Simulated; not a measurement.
We consider rock-salt SrSe, described by RPBE (plane waves, PAW).

Run with plane-wave cutoff 520 eV, 10×10×10 k mesh, Fermi–Dirac smearing 0.01 eV, scalar-relativistic PAW data made under PBE.

Computed at the level's own relaxed cell.

Question: What does this level give for the lattice constant a, smallest direct gap on the k points sampled, equilibrium volume per atom, pressure derivative B′ of the bulk modulus and band gap?

Answer: 
- lattice constant a: 6.382 Å
- smallest direct gap on the k points sampled: 2.90 eV
- equilibrium volume per atom: 32.49 Å³/atom
- pressure derivative B′ of the bulk modulus: 4.2
- band gap: 2.45 eV

Measured, for comparison: lattice constant a 6.234 Å, equilibrium volume per atom 30.28 Å³/atom (room temperature, not corrected to a static lattice; as tabulated in Lucero et al. (2012), arXiv:1111.4515). Computed (rounded) less measured: lattice constant a +2.4 %, equilibrium volume per atom +7.3 %.

Spin–orbit coupling is not included.

The computed numbers hold no vibrational or temperature effects.

Cost on a shared machine: roughly 40 core-seconds.
